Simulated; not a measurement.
# SiH₃O (doublet): one geometry, many settings at distance O1–H3 along a hydrogen transfer = 1.255 Å

What do other methods and options give for SiH₃O (doublet) at this geometry, and how long do they take?

Program: an electronic-structure code, Gaussian basis. Level of theory: the settings change from run to run. These are calculated values, not measurements.

8 further runs of the same task are left out: 1 for a mislabelled method, 7 that didn't finish.

**1. The geometry**

The geometry derives from fragments relaxed apart (PBE0/def2-TZVP) and kept rigid, so it is no stationary point. A hydrogen atom is moved between rigid fragments.

5 atoms, charge 0, spin multiplicity 2.

Atoms are counted from 1 here; the program's logs count them from 0.

Bond lengths: O1–H2 0.960 Å, O1–H3 1.255 Å, Si4–H5 1.532 Å. Angles: H2–O1–H3 105.1°.

**2. CCSDT(Q) on UHF/STO-3G**

in.yaml

```yaml
crystal:
  periodic: [false, false, false]
  atoms:
    - {symbol: O, position_ang: [-1.938325, 0.011831, 0.000000]}
    - {symbol: H, position_ang: [-2.187634, 0.938406, 0.000000]}
    - {symbol: H, position_ang: [-0.683325, 0.011831, 0.000000]}
    - {symbol: Si, position_ang: [1.151675, 0.011831, 0.000000]}
    - {symbol: H, position_ang: [1.548110, -1.467683, 0.000000]}
basis:
  gaussian: {orbitals: STO-3G}
magnetization: {spin_polarized: true, initial_magnetization: 1}
correlation: {method: ccsdt_q, electrons: all}
```

Launch:

```
> dft run in.yaml --threads 1 --pin off --events-out ev --progress --plain --max-ram 2393MiB
```

Output, cut to the lines that bear on the results:

```text
Functional definition: HF
  name "HF"
  cite "Fock, Z. Phys. 61, 126 (1930) doi:10.1007/BF01340294"
  parent pbe
[...]
267 factors; integrals over basis functions are off by at most 4.2e-8 eV
[...]
mean field -9822.94013593 eV, -360.9863917676 hartree, gradient 1.7e-6 eV, S^2 0.827844; 16 other end points of the search recorded, 0 dependent functions left out
determinant -9822.94013593 eV, -360.9863917676 hartree, with singles and doubles -9825.66087173 eV, -361.0863769639 hartree
determinant -9822.49425995 eV, -360.9700061275 hartree, with singles and doubles -9825.31710672 eV, -361.0737438328 hartree
determinant -9822.26963899 eV, -360.9617514592 hartree, with singles and doubles -9825.33493519 eV, -361.0743990169 hartree
determinant -9822.24600478 eV, -360.9608829182 hartree, with singles and doubles -9825.39307543 eV, -361.0765356314 hartree
determinant -9820.64436273 eV, -360.9020236586 hartree, with singles and doubles -9822.94623532 eV, -360.9866159157 hartree
determinant -9820.52686343 eV, -360.8977056387 hartree, with singles and doubles -9823.02928574 eV, -360.9896679627 hartree
determinant -9820.36869331 eV, -360.8918929941 hartree, with singles and doubles -9822.46337272 eV, -360.9688710427 hartree
determinant -9819.95299595 eV, -360.8766163979 hartree, with singles and doubles -9822.98650262 eV, -360.9880957119 hartree
determinant -9819.94278037 eV, -360.8762409824 hartree, with singles and doubles -9821.94779661 eV, -360.9499239701 hartree
determinant -9819.66023468 eV, -360.8658576197 hartree, with singles and doubles -9821.96397762 eV, -360.9505186112 hartree
determinant -9822.94013593 eV, -360.9863917676 hartree, with singles and doubles -9825.66135980 eV, -361.0863949003 hartree
determinant -9822.49425995 eV, -360.9700061275 hartree, with singles and doubles -9825.36063971 eV, -361.0753436406 hartree
determinant -9822.26963899 eV, -360.9617514592 hartree, with singles and doubles -9825.37331148 eV, -361.0758093195 hartree
determinant -9822.24600478 eV, -360.9608829182 hartree, with singles and doubles -9825.39907519 eV, -361.0767561186 hartree
reference -9822.94013593 eV, -360.9863917676 hartree; 13, 12 occupied and 4, 5 virtual orbitals, 267 factors
second order -1.74379241 eV of doubles, -0.00000000 eV of singles
cycle   1  -2.26770412 eV  change   -5.2e-1 eV  update   7.3e-2
[...]
cycle  21  -2.74516490 eV  change    3.9e-7 eV  update   1.9e-6
perturbative correction -0.00148547 eV, -0.0000545902 hartree
Total energy: -9825.68678631 eV, -361.0873293070 hartree
```

It took 6 s on 1 thread of Intel Xeon 6975P-C, shared host; peak memory 0.32 GiB.

From the report: ⟨S²⟩ of the determinant 0.828 (pure doublet: 0.75); correlation -2.7467 eV; T1 0.014; largest double amplitude 0.08.

**3. HF/cc-pVDZ**

Edit in.yaml of step 2 so:

```diff
@@ -9,4 +9,5 @@
 basis:
-  gaussian: {orbitals: STO-3G}
-magnetization: {spin_polarized: true, initial_magnetization: 1}
-correlation: {method: ccsdt_q, electrons: all}
+  gaussian: {orbitals: cc-pVDZ}
+magnetization: {spin_polarized: false, initial_magnetization: 1}
+hamiltonian: {xc: hf}
+output: {orbitals: {seedname: orbitals}}
```

Same command.

Output:

```text
Functional definition: HF
  name "HF"
  cite "Fock, Z. Phys. 61, 126 (1930) doi:10.1007/BF01340294"
  parent pbe
  exchange = exact_x
  correlation = 0
447 factors; integrals over basis functions are off by at most 1.4e-3 eV
mean field evaluation 1: about -9938.9316 eV, gradient 3.7e1 eV
mean field evaluation 2: about -9938.9508 eV, gradient 3.7e1 eV
mean field evaluation 4: about -9942.5413 eV, gradient 2.8e0 eV
mean field evaluation 8: about -9942.6258 eV, gradient 2.3e-1 eV
mean field evaluation 16: about -9942.6268 eV, gradient 1.4e-5 eV
mean field evaluation 32: about -9942.5642 eV, gradient 3.2e-1 eV
mean field evaluation 64: about -9942.3224 eV, gradient 6.5e-6 eV
mean field evaluation 96: about -9942.6258 eV, gradient 2.3e-1 eV
mean field -9942.62681169 eV, -365.3847959750 hartree, gradient 1.4e-5 eV, S^2 0.750000; 2 other end points of the search recorded, 0 dependent functions left out
reference -9942.62681169 eV, -365.3847959750 hartree; 13, 12 occupied and 34, 35 virtual orbitals, 447 factors
Total energy: -9942.62681169 eV, -365.3847959750 hartree
```

Run time: 0.39 s. Hardware: 1 thread of Intel Xeon 6975P-C, shared host.

**4. CCSD on UHF/cc-pVDZ**

Edit in.yaml of step 3 so:

```diff
@@ -9,5 +9,5 @@
 basis:
-  gaussian: {orbitals: cc-pVDZ}
-magnetization: {spin_polarized: false, initial_magnetization: 1}
-hamiltonian: {xc: hf}
-output: {orbitals: {seedname: orbitals}}
+  gaussian: {orbitals: cc-pVDZ, point_charges: [{charge: -0.50, position_ang: [6.087, -0.623, -0.710]}]}
+magnetization: {spin_polarized: true, initial_magnetization: 1}
+correlation: {method: ccsd, electrons: outside_noble_gas}
+output: {forces: true}
```

The command is unchanged.

Output, cut to the lines that bear on the results:

```text
Functional definition: HF
  name "HF"
  cite "Fock, Z. Phys. 61, 126 (1930) doi:10.1007/BF01340294"
  parent pbe
[...]
447 factors; integrals over basis functions are off by at most 1.4e-3 eV
[...]
mean field -9942.99706322 eV, -365.3984024678 hartree, gradient 2.9e-6 eV, S^2 0.956638; 20 other end points of the search recorded, 0 dependent functions left out
determinant -9942.99706322 eV, -365.3984024678 hartree, with singles and doubles -9951.46516870 eV, -365.7095996043 hartree
determinant -9942.98967711 eV, -365.3981310335 hartree, with singles and doubles -9951.46436245 eV, -365.7095699753 hartree
determinant -9942.98252219 eV, -365.3978680949 hartree, with singles and doubles -9951.50361293 eV, -365.7110124037 hartree
determinant -9942.78003902 eV, -365.3904269756 hartree, with singles and doubles -9951.16923487 eV, -365.6987242368 hartree
[...]
reference -9942.98252219 eV, -365.3978680949 hartree; 7, 6 occupied and 34, 35 virtual orbitals, 447 factors
second order -7.57382986 eV of doubles, -0.00000000 eV of singles
cycle   1  -8.52319150 eV  change    1.7e-7 eV  update   4.5e-6
[...]
cycle   4  -8.52319368 eV  change   -9.2e-7 eV  update   1.1e-6
[...]
Total energy: -9951.50571587 eV, -365.7110896854 hartree
Atom 0 at    -1.938325     0.011831     0.000000 Å, force     3.271743    -1.071119     0.014975 eV/Å
Atom 1 at    -2.187634     0.938406     0.000000 Å, force     0.357544     0.666250    -0.001115 eV/Å
Atom 2 at    -0.683325     0.011831     0.000000 Å, force    -4.307449     0.302882    -0.032479 eV/Å
Atom 3 at     1.151675     0.011831     0.000000 Å, force     0.843189     0.077259     0.017651 eV/Å
Atom 4 at     1.548110    -1.467683     0.000000 Å, force    -0.139598     0.021422     0.000831 eV/Å
Dipole moment:     0.581826     0.227085    -0.010502 e Å
```

Run time: 12 s. Hardware: 1 thread of Intel Xeon 6975P-C, shared host.

From the report: ⟨S²⟩ of the determinant 0.812 (pure doublet: 0.75); correlation -8.5232 eV; T1 0.024; largest double amplitude 0.07.

**5. BCCD(T) on UHF/STO-3G**

Edit in.yaml of step 4 so:

```diff
@@ -9,5 +9,6 @@
 basis:
-  gaussian: {orbitals: cc-pVDZ, point_charges: [{charge: -0.50, position_ang: [6.087, -0.623, -0.710]}]}
+  gaussian: {orbitals: STO-3G}
 magnetization: {spin_polarized: true, initial_magnetization: 1}
-correlation: {method: ccsd, electrons: outside_noble_gas}
+correlation: {method: bccd_t, electrons: all}
+accuracy: high
 output: {forces: true}
```

Same command.

Output, cut to the lines that bear on the results:

```text
Functional definition: HF
  name "HF"
  cite "Fock, Z. Phys. 61, 126 (1930) doi:10.1007/BF01340294"
  parent pbe
[...]
268 factors; integrals over basis functions are off by at most 2.8e-8 eV
[...]
mean field -9822.94013594 eV, -360.9863917677 hartree, gradient 2.5e-8 eV, S^2 0.827844; 16 other end points of the search recorded, 0 dependent functions left out
determinant -9822.94013594 eV, -360.9863917677 hartree, with singles and doubles -9825.66087194 eV, -361.0863769715 hartree
determinant -9822.49425996 eV, -360.9700061276 hartree, with singles and doubles -9825.31710732 eV, -361.0737438548 hartree
determinant -9822.26963899 eV, -360.9617514593 hartree, with singles and doubles -9825.33493567 eV, -361.0743990347 hartree
determinant -9822.24600479 eV, -360.9608829184 hartree, with singles and doubles -9825.39307738 eV, -361.0765357031 hartree
[...]
reference -9822.94013594 eV, -360.9863917677 hartree; 13, 12 occupied and 4, 5 virtual orbitals, 268 factors
second order -1.74379246 eV of doubles, -0.00000000 eV of singles
cycle   1  -2.72312956 eV  change   -1.9e-3 eV  update   7.0e-3
[...]
cycle  24  -2.71689727 eV  change   4.6e-10 eV  update   3.1e-9
perturbative correction -0.02006628 eV, -0.0007374222 hartree
[...]
Total energy: -9825.67709949 eV, -361.0869733230 hartree
Atom 0 at    -1.938325     0.011831     0.000000 Å, force     3.123338    -5.399279     0.000000 eV/Å
Atom 1 at    -2.187634     0.938406     0.000000 Å, force    -0.296585     4.676914     0.000000 eV/Å
Atom 2 at    -0.683325     0.011831     0.000000 Å, force    -2.807287     0.426521    -0.000000 eV/Å
Atom 3 at     1.151675     0.011831     0.000000 Å, force     0.509999    -0.271963     0.000000 eV/Å
Atom 4 at     1.548110    -1.467683     0.000000 Å, force    -0.529464     0.567806    -0.000000 eV/Å
Dipole moment:     0.348057     0.229608    -0.000000 e Å
```

Run time: 2.2 s. Hardware: 1 thread of Intel Xeon 6975P-C, shared host.

From the report: ⟨S²⟩ of the determinant 0.828 (pure doublet: 0.75); correlation -2.7370 eV; largest double amplitude 0.08.

**6. All runs side by side**

Where basis and cores are those of an earlier UCCSDT(Q)/cc-pVDZ run (-9951.6844 eV), and the state is the same kind, the miss against it is given.

```csv
level,correlated,functions,energy (eV),from UCCSDT(Q) (meV),time
CCSDT(Q) on UHF/STO-3G,all,17,-9825.6868,,6 s
HF/cc-pVDZ,,47,-9942.6268,9057.6,0.39 s
CCSD on UHF/cc-pVDZ (beside a point charge),outside noble gas,47,-9951.5057,,12 s
BCCD(T) on UHF/STO-3G,all,17,-9825.6771,,2.2 s
```

**7. Results**

```
quantity                                              value
    runs                                                  4
quickest                                 HF/cc-pVDZ, 0.39 s
 slowest  CCSD on UHF/cc-pVDZ (beside a point charge), 12 s
```

What this shows: Total energies in different bases, with other cores or another treatment of relativity can't be set against each other. CCSD on UHF/cc-pVDZ (beside a point charge) took 31 times as long as HF/cc-pVDZ; the jobs differ in more than the method. Hartree-Fock, CASSCF and CASCI lack dynamic correlation by design.
